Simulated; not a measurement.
# CHAlO (triplet): PBE, BLYP, r2SCAN, B97M-V, PBE0, B3LYP over vertical spin and charge gaps, def2-QZVPP, part 2 of 3

Gaussian basis; def2-QZVPP, all electrons in the functionals.

## 14. r2SCAN, charge 0, quintet

The input, in.yaml:

```yaml
crystal:
  periodic: [false, false, false]
  atoms:
    - {symbol: C, position_ang: [0.000000, 0.000000, 1.057693]}
    - {symbol: Al, position_ang: [0.000000, 0.000000, -0.799174]}
    - {symbol: O, position_ang: [0.000000, 0.000000, -2.396024]}
    - {symbol: H, position_ang: [0.000000, 0.000000, 2.137505]}
basis:
  gaussian: {orbitals: "def2-QZVPP.json"}
magnetization: {spin_polarized: true, initial_magnetization: 4}
hamiltonian: {xc: {name: r2SCAN}}
```

Command:

```
dft run in.yaml --threads 1 --pin off --events-out ev --progress --plain --max-ram 2393MiB
```

The log of the run, cut to the lines that bear on the results:

```text
Functional definition: r2SCAN
  name "r2SCAN"
  cite "Furness, Kaplan, Ning, Perdew & Sun, J. Phys. Chem. Lett. 11, 8208 (2020) doi:10.1021/acs.jpclett.0c02405"
  cite "Furness, Kaplan, Ning, Perdew & Sun, J. Phys. Chem. Lett. 11, 9248 (2020) doi:10.1021/acs.jpclett.0c03077"
  parent r2scan
[...]
757 factors; their error is unknown
[...]
mean field -9689.75738330 eV, -356.0920158828 hartree, gradient 3.1e-5 eV, S^2 6.012884; 1 other end points of the search recorded, 0 dependent functions left out
reference -9689.75740199 eV, -356.0920165697 hartree; 16, 12 occupied and 198, 202 virtual orbitals, 757 factors
Total energy: -9689.75740199 eV, -356.0920165697 hartree
```

Wall time 10 s (1 thread of Arm Neoverse V2, shared host); peak memory 0.28 GiB.

From the report: ⟨S²⟩ of the determinant 6.013 (pure quintet: 6.00).

From charge 0, triplet: +316.0 kJ/mol.

## 15. r2SCAN, charge 1, doublet

in.yaml, as its differences from that of step 14:

```diff
@@ -9,3 +9,4 @@
   gaussian: {orbitals: "def2-QZVPP.json"}
-magnetization: {spin_polarized: true, initial_magnetization: 4}
+total_charge: 1
+magnetization: {spin_polarized: true, initial_magnetization: 1}
 hamiltonian: {xc: {name: r2SCAN}}
```

Same command.

The log of the run, cut to the lines that bear on the results:

```text
Functional definition: r2SCAN
  name "r2SCAN"
  cite "Furness, Kaplan, Ning, Perdew & Sun, J. Phys. Chem. Lett. 11, 8208 (2020) doi:10.1021/acs.jpclett.0c02405"
  cite "Furness, Kaplan, Ning, Perdew & Sun, J. Phys. Chem. Lett. 11, 9248 (2020) doi:10.1021/acs.jpclett.0c03077"
  parent r2scan
[...]
757 factors; their error is unknown
[...]
mean field -9683.37867965 eV, -355.8576028475 hartree, gradient 6.8e-5 eV, S^2 1.632948; 11 other end points of the search recorded, 0 dependent functions left out
reference -9683.37869304 eV, -355.8576033396 hartree; 14, 13 occupied and 200, 201 virtual orbitals, 757 factors
Total energy: -9683.37869304 eV, -355.8576033396 hartree
```

Run time: 61 s. Hardware: 1 thread of Arm Neoverse V2, shared host; peak memory 0.55 GiB.

From the report: ⟨S²⟩ of the determinant 1.633 (pure doublet: 0.75). The determinant is far from a pure spin state, so its energy mixes those of several spin states (harmless only where they are near-degenerate, as at dissociation).

From charge 0, triplet: +931.5 kJ/mol.

## 16. r2SCAN, charge 1, quartet

in.yaml, as its differences from that of step 15:

```diff
@@ -10,3 +10,3 @@
 total_charge: 1
-magnetization: {spin_polarized: true, initial_magnetization: 1}
+magnetization: {spin_polarized: true, initial_magnetization: 3}
 hamiltonian: {xc: {name: r2SCAN}}
```

Launched as before.

The log of the run, cut to the lines that bear on the results:

```text
Functional definition: r2SCAN
  name "r2SCAN"
  cite "Furness, Kaplan, Ning, Perdew & Sun, J. Phys. Chem. Lett. 11, 8208 (2020) doi:10.1021/acs.jpclett.0c02405"
  cite "Furness, Kaplan, Ning, Perdew & Sun, J. Phys. Chem. Lett. 11, 9248 (2020) doi:10.1021/acs.jpclett.0c03077"
  parent r2scan
[...]
757 factors; their error is unknown
[...]
mean field -9683.24298960 eV, -355.8526163299 hartree, gradient 5.7e-5 eV, S^2 3.766951; 4 other end points of the search recorded, 0 dependent functions left out
reference -9683.24300304 eV, -355.8526168238 hartree; 15, 12 occupied and 199, 202 virtual orbitals, 757 factors
Total energy: -9683.24300304 eV, -355.8526168238 hartree
```

It took 23 s on 1 thread of Arm Neoverse V2, shared host; peak memory 0.43 GiB.

From the report: ⟨S²⟩ of the determinant 3.767 (pure quartet: 3.75).

From charge 0, triplet: +944.5 kJ/mol.

## 17. B97M-V, charge 0, triplet

in.yaml, as its differences from that of step 16:

```diff
@@ -9,4 +9,3 @@
   gaussian: {orbitals: "def2-QZVPP.json"}
-total_charge: 1
-magnetization: {spin_polarized: true, initial_magnetization: 3}
-hamiltonian: {xc: {name: r2SCAN}}
+magnetization: {spin_polarized: true, initial_magnetization: 2}
+hamiltonian: {xc: {name: B97M-V}}
```

The command is unchanged.

The log of the run, cut to the lines that bear on the results:

```text
Functional definition: B97M-V
  name "B97M-V"
  cite "Mardirossian & Head-Gordon, J. Chem. Phys. 142, 074111 (2015) doi:10.1063/1.4907719"
  cite "Becke, J. Chem. Phys. 107, 8554 (1997) doi:10.1063/1.475007"
  cite "Vydrov & Van Voorhis, J. Chem. Phys. 133, 244103 (2010) doi:10.1063/1.3521275"
  # Of w^i u^j: cxij and so on, Table III.
[...]
  gx(w, u) = cx00 + cx01*u + cx02*u^2 + (cx10 + cx11*u)*w
[...]
  gos(w, u) = cos00 + cos01*u + cos03*u^3 + cos10*w + cos32*w^3*u^2
[...]
      + integral(e_c_pw_mod_opposite_spin*gos(b97_w_opposite, b97_u_opposite)) + vv10(b, c)
757 factors; their error is unknown
[...]
mean field -9692.97262641 eV, -356.2101738879 hartree, gradient 8.9e-5 eV, S^2 2.013798; 4 other end points of the search recorded, 0 dependent functions left out
reference -9692.97269496 eV, -356.2101764068 hartree; 15, 13 occupied and 199, 201 virtual orbitals, 757 factors
Total energy: -9692.97269496 eV, -356.2101764068 hartree
```

It took 55 s on 1 thread of Arm Neoverse V2, shared host; peak memory 0.55 GiB.

From the report: ⟨S²⟩ of the determinant 2.014 (pure triplet: 2.00).

## 18. B97M-V, charge 0, singlet

in.yaml, as its differences from that of step 17:

```diff
@@ -9,3 +9,3 @@
   gaussian: {orbitals: "def2-QZVPP.json"}
-magnetization: {spin_polarized: true, initial_magnetization: 2}
+magnetization: {spin_polarized: true, initial_magnetization: 0}
 hamiltonian: {xc: {name: B97M-V}}
```

The command is unchanged.

The log of the run, cut to the lines that bear on the results:

```text
Functional definition: B97M-V
  name "B97M-V"
  cite "Mardirossian & Head-Gordon, J. Chem. Phys. 142, 074111 (2015) doi:10.1063/1.4907719"
  cite "Becke, J. Chem. Phys. 107, 8554 (1997) doi:10.1063/1.475007"
  cite "Vydrov & Van Voorhis, J. Chem. Phys. 133, 244103 (2010) doi:10.1063/1.3521275"
  # Of w^i u^j: cxij and so on, Table III.
[...]
  gx(w, u) = cx00 + cx01*u + cx02*u^2 + (cx10 + cx11*u)*w
[...]
  gos(w, u) = cos00 + cos01*u + cos03*u^3 + cos10*w + cos32*w^3*u^2
[...]
      + integral(e_c_pw_mod_opposite_spin*gos(b97_w_opposite, b97_u_opposite)) + vv10(b, c)
757 factors; their error is unknown
[...]
mean field -9692.57796008 eV, -356.1956701676 hartree, gradient 2.3e-5 eV, S^2 1.006744; 9 other end points of the search recorded, 0 dependent functions left out
reference -9692.57802767 eV, -356.1956726516 hartree; 14, 14 occupied and 200, 200 virtual orbitals, 757 factors
Total energy: -9692.57802767 eV, -356.1956726516 hartree
```

It took 1.9 min on 1 thread of Arm Neoverse V2, shared host; peak memory 0.62 GiB.

From the report: ⟨S²⟩ of the determinant 1.007 (pure singlet: 0.00). The determinant is far from a pure spin state, so its energy mixes those of several spin states (harmless only where they are near-degenerate, as at dissociation).

From charge 0, triplet: +38.1 kJ/mol.

## 19. B97M-V, charge 0, quintet

in.yaml, as its differences from that of step 18:

```diff
@@ -9,3 +9,3 @@
   gaussian: {orbitals: "def2-QZVPP.json"}
-magnetization: {spin_polarized: true, initial_magnetization: 0}
+magnetization: {spin_polarized: true, initial_magnetization: 4}
 hamiltonian: {xc: {name: B97M-V}}
```

Launched as before.

The log of the run, cut to the lines that bear on the results:

```text
Functional definition: B97M-V
  name "B97M-V"
  cite "Mardirossian & Head-Gordon, J. Chem. Phys. 142, 074111 (2015) doi:10.1063/1.4907719"
  cite "Becke, J. Chem. Phys. 107, 8554 (1997) doi:10.1063/1.475007"
  cite "Vydrov & Van Voorhis, J. Chem. Phys. 133, 244103 (2010) doi:10.1063/1.3521275"
  # Of w^i u^j: cxij and so on, Table III.
[...]
  gx(w, u) = cx00 + cx01*u + cx02*u^2 + (cx10 + cx11*u)*w
[...]
  gos(w, u) = cos00 + cos01*u + cos03*u^3 + cos10*w + cos32*w^3*u^2
[...]
      + integral(e_c_pw_mod_opposite_spin*gos(b97_w_opposite, b97_u_opposite)) + vv10(b, c)
757 factors; their error is unknown
[...]
mean field -9689.80029101 eV, -356.0935927120 hartree, gradient 2.9e-5 eV, S^2 6.009936; 1 other end points of the search recorded, 0 dependent functions left out
reference -9689.80035606 eV, -356.0935951026 hartree; 16, 12 occupied and 198, 202 virtual orbitals, 757 factors
Total energy: -9689.80035606 eV, -356.0935951026 hartree
```

Run time: 35 s. Hardware: 1 thread of Arm Neoverse V2, shared host; peak memory 0.52 GiB.

From the report: ⟨S²⟩ of the determinant 6.010 (pure quintet: 6.00).

From charge 0, triplet: +306.1 kJ/mol.

## 20. B97M-V, charge 1, doublet

in.yaml, as its differences from that of step 19:

```diff
@@ -9,3 +9,4 @@
   gaussian: {orbitals: "def2-QZVPP.json"}
-magnetization: {spin_polarized: true, initial_magnetization: 4}
+total_charge: 1
+magnetization: {spin_polarized: true, initial_magnetization: 1}
 hamiltonian: {xc: {name: B97M-V}}
```

The command is unchanged.

The log of the run, cut to the lines that bear on the results:

```text
Functional definition: B97M-V
  name "B97M-V"
  cite "Mardirossian & Head-Gordon, J. Chem. Phys. 142, 074111 (2015) doi:10.1063/1.4907719"
  cite "Becke, J. Chem. Phys. 107, 8554 (1997) doi:10.1063/1.475007"
  cite "Vydrov & Van Voorhis, J. Chem. Phys. 133, 244103 (2010) doi:10.1063/1.3521275"
  # Of w^i u^j: cxij and so on, Table III.
[...]
  gx(w, u) = cx00 + cx01*u + cx02*u^2 + (cx10 + cx11*u)*w
[...]
  gos(w, u) = cos00 + cos01*u + cos03*u^3 + cos10*w + cos32*w^3*u^2
[...]
      + integral(e_c_pw_mod_opposite_spin*gos(b97_w_opposite, b97_u_opposite)) + vv10(b, c)
757 factors; their error is unknown
[...]
mean field -9683.43636379 eV, -355.8597227002 hartree, gradient 1.2e-6 eV, S^2 1.610835; 12 other end points of the search recorded, 0 dependent functions left out
reference -9683.43641945 eV, -355.8597247459 hartree; 14, 13 occupied and 200, 201 virtual orbitals, 757 factors
Total energy: -9683.43641945 eV, -355.8597247459 hartree
```

Run time: 2.1 min. Hardware: 1 thread of Arm Neoverse V2, shared host; peak memory 0.64 GiB.

From the report: ⟨S²⟩ of the determinant 1.611 (pure doublet: 0.75). The determinant is far from a pure spin state, so its energy mixes those of several spin states (harmless only where they are near-degenerate, as at dissociation).

From charge 0, triplet: +920.1 kJ/mol.

## 21. B97M-V, charge 1, quartet

in.yaml, as its differences from that of step 20:

```diff
@@ -10,3 +10,3 @@
 total_charge: 1
-magnetization: {spin_polarized: true, initial_magnetization: 1}
+magnetization: {spin_polarized: true, initial_magnetization: 3}
 hamiltonian: {xc: {name: B97M-V}}
```

Launched as before.

The log of the run, cut to the lines that bear on the results:

```text
Functional definition: B97M-V
  name "B97M-V"
  cite "Mardirossian & Head-Gordon, J. Chem. Phys. 142, 074111 (2015) doi:10.1063/1.4907719"
  cite "Becke, J. Chem. Phys. 107, 8554 (1997) doi:10.1063/1.475007"
  cite "Vydrov & Van Voorhis, J. Chem. Phys. 133, 244103 (2010) doi:10.1063/1.3521275"
  # Of w^i u^j: cxij and so on, Table III.
[...]
  gx(w, u) = cx00 + cx01*u + cx02*u^2 + (cx10 + cx11*u)*w
[...]
  gos(w, u) = cos00 + cos01*u + cos03*u^3 + cos10*w + cos32*w^3*u^2
[...]
      + integral(e_c_pw_mod_opposite_spin*gos(b97_w_opposite, b97_u_opposite)) + vv10(b, c)
757 factors; their error is unknown
[...]
mean field -9683.27290930 eV, -355.8537158586 hartree, gradient 4.2e-5 eV, S^2 3.763646; 3 other end points of the search recorded, 0 dependent functions left out
reference -9683.27296480 eV, -355.8537178983 hartree; 15, 12 occupied and 199, 202 virtual orbitals, 757 factors
Total energy: -9683.27296480 eV, -355.8537178983 hartree
```

Run time: 54 s. Hardware: 1 thread of Arm Neoverse V2, shared host; peak memory 0.56 GiB.

From the report: ⟨S²⟩ of the determinant 3.764 (pure quartet: 3.75).

From charge 0, triplet: +935.9 kJ/mol.

## 22. PBE0, charge 0, triplet

in.yaml, as its differences from that of step 21:

```diff
@@ -9,4 +9,4 @@
   gaussian: {orbitals: "def2-QZVPP.json"}
-total_charge: 1
-magnetization: {spin_polarized: true, initial_magnetization: 3}
-hamiltonian: {xc: {name: B97M-V}}
+magnetization: {spin_polarized: true, initial_magnetization: 2}
+hamiltonian: {xc: {name: PBE0}}
+output: {orbitals: {seedname: orbitals}}
```

Launched as before.

The log of the run, cut to the lines that bear on the results:

```text
Functional definition: PBE0
  name "PBE0"
  cite "Adamo & Barone, J. Chem. Phys. 110, 6158 (1999) doi:10.1063/1.478522"
  cite "Perdew, Burke & Ernzerhof, Phys. Rev. Lett. 77, 3865 (1996) doi:10.1103/PhysRevLett.77.3865"
  parent pbe
[...]
812 factors; their error is unknown
[...]
mean field -9688.53192462 eV, -356.0469811071 hartree, gradient 1.7e-5 eV, S^2 2.011880; 0 other end points of the search recorded, 0 dependent functions left out
reference -9688.53195954 eV, -356.0469823902 hartree; 15, 13 occupied and 199, 201 virtual orbitals, 812 factors
Total energy: -9688.53195954 eV, -356.0469823902 hartree
```

It took 6 s on 1 thread of Arm Neoverse V2, shared host; peak memory 0.4 GiB.

From the report: ⟨S²⟩ of the determinant 2.012 (pure triplet: 2.00).

## 23. PBE0, charge 0, singlet

in.yaml, as its differences from that of step 22:

```diff
@@ -9,3 +9,3 @@
   gaussian: {orbitals: "def2-QZVPP.json"}
-magnetization: {spin_polarized: true, initial_magnetization: 2}
+magnetization: {spin_polarized: true, initial_magnetization: 0}
 hamiltonian: {xc: {name: PBE0}}
```

Launched as before.

The log of the run, cut to the lines that bear on the results:

```text
Functional definition: PBE0
  name "PBE0"
  cite "Adamo & Barone, J. Chem. Phys. 110, 6158 (1999) doi:10.1063/1.478522"
  cite "Perdew, Burke & Ernzerhof, Phys. Rev. Lett. 77, 3865 (1996) doi:10.1103/PhysRevLett.77.3865"
  parent pbe
[...]
812 factors; their error is unknown
[...]
mean field -9688.12084484 eV, -356.0318742037 hartree, gradient 7.8e-5 eV, S^2 1.007729; 4 other end points of the search recorded, 0 dependent functions left out
reference -9688.12087917 eV, -356.0318754653 hartree; 14, 14 occupied and 200, 200 virtual orbitals, 812 factors
Total energy: -9688.12087917 eV, -356.0318754653 hartree
```

It took 28 s on 1 thread of Arm Neoverse V2, shared host; peak memory 0.57 GiB.

From the report: ⟨S²⟩ of the determinant 1.008 (pure singlet: 0.00). The determinant is far from a pure spin state, so its energy mixes those of several spin states (harmless only where they are near-degenerate, as at dissociation).

From charge 0, triplet: +39.7 kJ/mol.

## 24. PBE0, charge 0, quintet

in.yaml, as its differences from that of step 23:

```diff
@@ -9,3 +9,3 @@
   gaussian: {orbitals: "def2-QZVPP.json"}
-magnetization: {spin_polarized: true, initial_magnetization: 0}
+magnetization: {spin_polarized: true, initial_magnetization: 4}
 hamiltonian: {xc: {name: PBE0}}
```

The command is unchanged.

The log of the run, cut to the lines that bear on the results:

```text
Functional definition: PBE0
  name "PBE0"
  cite "Adamo & Barone, J. Chem. Phys. 110, 6158 (1999) doi:10.1063/1.478522"
  cite "Perdew, Burke & Ernzerhof, Phys. Rev. Lett. 77, 3865 (1996) doi:10.1103/PhysRevLett.77.3865"
  parent pbe
[...]
812 factors; their error is unknown
[...]
mean field -9685.38507659 eV, -355.9313365750 hartree, gradient 4.5e-5 eV, S^2 6.008209; 1 other end points of the search recorded, 0 dependent functions left out
reference -9685.38511166 eV, -355.9313378638 hartree; 16, 12 occupied and 198, 202 virtual orbitals, 812 factors
Total energy: -9685.38511166 eV, -355.9313378638 hartree
```

Run time: 7.5 s. Hardware: 1 thread of Arm Neoverse V2, shared host; peak memory 0.41 GiB.

From the report: ⟨S²⟩ of the determinant 6.008 (pure quintet: 6.00).

From charge 0, triplet: +303.6 kJ/mol.

## 25. PBE0, charge 1, doublet

in.yaml, as its differences from that of step 24:

```diff
@@ -9,3 +9,4 @@
   gaussian: {orbitals: "def2-QZVPP.json"}
-magnetization: {spin_polarized: true, initial_magnetization: 4}
+total_charge: 1
+magnetization: {spin_polarized: true, initial_magnetization: 1}
 hamiltonian: {xc: {name: PBE0}}
```

Same command.

The log of the run, cut to the lines that bear on the results:

```text
Functional definition: PBE0
  name "PBE0"
  cite "Adamo & Barone, J. Chem. Phys. 110, 6158 (1999) doi:10.1063/1.478522"
  cite "Perdew, Burke & Ernzerhof, Phys. Rev. Lett. 77, 3865 (1996) doi:10.1103/PhysRevLett.77.3865"
  parent pbe
[...]
812 factors; their error is unknown
[...]
mean field -9678.95119044 eV, -355.6948956201 hartree, gradient 3.1e-5 eV, S^2 1.700344; 10 other end points of the search recorded, 0 dependent functions left out
reference -9678.95121998 eV, -355.6948967055 hartree; 14, 13 occupied and 200, 201 virtual orbitals, 812 factors
Total energy: -9678.95121998 eV, -355.6948967055 hartree
```

It took 33 s on 1 thread of Arm Neoverse V2, shared host; peak memory 0.58 GiB.

From the report: ⟨S²⟩ of the determinant 1.700 (pure doublet: 0.75). The determinant is far from a pure spin state, so its energy mixes those of several spin states (harmless only where they are near-degenerate, as at dissociation).

From charge 0, triplet: +924.4 kJ/mol.

(Part 2 of 3 ends here.)
